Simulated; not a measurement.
**BPN (doublet): inputs that go wrong at distance B1–N2 = 1.357 Å**

2 inputs are run for BPN (doublet) as typed; the log has to tell whether the result can be used and what must change.

The runs use an electronic-structure code, Gaussian basis; the settings change from run to run.

### Step 1. The geometry

The geometry derives from a PBE0/def2-TZVP stationary point (not a proven minimum). One bond is set to the value named and the two fragments are kept rigid.

3 atoms, charge 0, spin multiplicity 2.

Atoms are counted from 1 here; the program's logs count them from 0.

Bond lengths: B1–N2 1.357 Å, N2–P3 1.543 Å. Angles: B1–N2–P3 165.4°.

### Step 2. Input 1

in.yaml reads:

```yaml
crystal:
  periodic: [false, false, false]
  atoms:
    - {symbol: B, position_ang: [0.000000, -0.093128, 1.404990]}
    - {symbol: N, position_ang: [0.000000, 0.121215, 0.065401]}
    - {symbol: P, position_ang: [0.000000, -0.028087, -1.470391]}
basis:
  gaussian: {orbitals: cc-pVDZ}
magnetization: {spin_polarized: false, initial_magnetization: 1}
correlation: {active_space: {ras: {orbitals: [13, 1, 32], electrons: 24, max_holes: 2, max_particles: 2}, fixed_orbitals: true}}
scf: {lower_state_search: off}
```

Command:

```
$ dft run in.yaml --threads 1 --pin off --events-out ev --progress --plain --max-ram 2393MiB
```

Output:

```text
Functional definition: HF
  name "HF"
  cite "Fock, Z. Phys. 61, 126 (1930) doi:10.1007/BF01340294"
  parent pbe
  exchange = exact_x
  correlation = 0
these checks for a lower state are left out or cut short: stability, starts, cluster_reference, orbital_swaps, neighbouring_geometries, increment
461 factors; integrals over basis functions are off by at most 1.0e-3 eV
mean field evaluation 1: about -11420.1182 eV, gradient 2.9e1 eV
mean field evaluation 2: about -11420.1800 eV, gradient 2.9e1 eV
mean field evaluation 4: about -11422.5174 eV, gradient 3.7e0 eV
mean field evaluation 8: about -11422.5919 eV, gradient 4.3e-1 eV
mean field evaluation 16: about -11422.5962 eV, gradient 1.3e-6 eV
mean field -11422.59615487 eV, -419.7726661779 hartree, gradient 1.3e-6 eV, S^2 0.750000; 0 other end points of the search recorded, 0 dependent functions left out
reference -11422.59615487 eV, -419.7726661779 hartree; 14, 13 occupied and 32, 33 virtual orbitals, 461 factors
Error: 24 electrons in 46 orbitals form no window around the highest filled level of the reference
```

It took 0.45 s on 1 thread of Arm Neoverse N1, shared host.

**Diagnosis.** The run stopped with an error. The electron count of the restricted space is wrong. Cure: count the correlated electrons again.

### Step 3. Input 2

in.yaml reads:

```yaml
crystal:
  periodic: [false, false, false]
  atoms:
    - {symbol: B, position_ang: [0.000000, -0.049283, 0.743521]}
    - {symbol: N, position_ang: [0.000000, 0.064147, 0.034610]}
    - {symbol: P, position_ang: [0.000000, -0.014864, -0.778131]}
basis:
  gaussian: {orbitals: "6-31++G**"}
magnetization: {spin_polarized: false, initial_magnetization: 1}
hamiltonian: {xc: {name: B3LYP}}
correlation: {method: ccsd_t, electrons: valence}
```

Same command.

Output:

```text
Functional definition: B3LYP
  name "B3LYP"
  cite "Stephens, Devlin, Chabalowski & Frisch, J. Phys. Chem. 98, 11623 (1994) doi:10.1021/j100096a001"
  cite "Becke, Phys. Rev. A 38, 3098 (1988) doi:10.1103/PhysRevA.38.3098"
  cite "Lee, Yang & Parr, Phys. Rev. B 37, 785 (1988) doi:10.1103/PhysRevB.37.785"
  cite "Vosko, Wilk & Nusair, Can. J. Phys. 58, 1200 (1980) doi:10.1139/p80-159"
  parameter a0 = 0.2
  parameter ax = 0.72
  parameter ac = 0.81
  exchange = (1 - a0 - ax)*slater_x + ax*b88_x + a0*exact_x
  correlation = (1 - ac)*vwn_rpa_c + ac*lyp_c
535 factors; integrals over basis functions are off by at most 6.4e-4 eV
mean field evaluation 1: about -11299.9998 eV, gradient 1.4e2 eV
mean field evaluation 2: about -11300.3047 eV, gradient 1.4e2 eV
mean field evaluation 4: about -11329.2107 eV, gradient 3.3e1 eV
mean field evaluation 8: about -11333.2968 eV, gradient 1.9e0 eV
mean field evaluation 16: about -11333.3526 eV, gradient 2.0e-3 eV
mean field evaluation 32: about -11333.3506 eV, gradient 4.6e-1 eV
mean field -11333.35262525 eV, -416.4930269558 hartree, gradient 3.9e-6 eV, S^2 0.750000; 2 other end points of the search recorded, 0 dependent functions left out
mean field evaluation 64: about -11303.0814 eV, gradient 3.2e-1 eV
mean field evaluation 96: about -11302.9016 eV, gradient 5.0e-1 eV
7 core orbitals not correlated: weight in the atoms' cores, before any rotation towards them, 0.997 or more for the frozen orbitals, at most 0.002 for the correlated occupied ones
reference -11302.54891779 eV, -415.3610115860 hartree; 7, 6 occupied and 47, 48 virtual orbitals, 535 factors
second order -7.42950204 eV of doubles, -0.26800087 eV of singles
cycle   1  -8.02827297 eV  change   -3.3e-1 eV  update   6.6e-2
cycle   2  -8.23637113 eV  change   -2.1e-1 eV  update   2.9e-2
cycle   3  -8.29837996 eV  change   -6.2e-2 eV  update   1.4e-2
cycle   4  -8.30119297 eV  change   -2.8e-3 eV  update   8.7e-3
cycle   5  -8.30448191 eV  change   -3.3e-3 eV  update   5.1e-3
cycle   6  -8.30717280 eV  change   -2.7e-3 eV  update   2.7e-3
cycle   7  -8.30751437 eV  change   -3.4e-4 eV  update   8.9e-4
cycle   8  -8.30754213 eV  change   -2.8e-5 eV  update   3.7e-4
cycle   9  -8.30761855 eV  change   -7.6e-5 eV  update   1.7e-4
cycle  10  -8.30754894 eV  change    7.0e-5 eV  update   8.5e-5
cycle  11  -8.30757753 eV  change   -2.9e-5 eV  update   4.9e-5
cycle  12  -8.30758083 eV  change   -3.3e-6 eV  update   2.9e-5
cycle  13  -8.30758716 eV  change   -6.3e-6 eV  update   1.7e-5
cycle  14  -8.30758430 eV  change    2.9e-6 eV  update   1.0e-5
perturbative correction -0.23619217 eV, -0.0086799021 hartree
Total energy: -11311.09269426 eV, -415.6749895801 hartree
```

It took 11 s on 1 thread of Arm Neoverse N1, shared host.

What is wrong: The run converged, which proves nothing about the input. The coordinates are scaled by the bohr-ångström factor. The shortest distance is 0.72 Å, against 1.36 Å in the geometry of step 1. Its energy belongs to another geometry. Fix: restore the coordinates in ångström.

### Step 4. How the runs ended

| input | level | ended | cause | time |
| --- | --- | --- | --- | --- |
| 1 | CISD/cc-pVDZ | stopped by an error | the electron count of the restricted space is wrong | 0.45 s |
| 2 | CCSD(T)/6-31++G** | converged | the coordinates are scaled by the bohr-ångström factor | 11 s |

1 stopped by an error, 1 converged. The input that converges on a wrong geometry or spin is the dangerous one: no error points at it, so geometry and ⟨S²⟩ have to be checked.
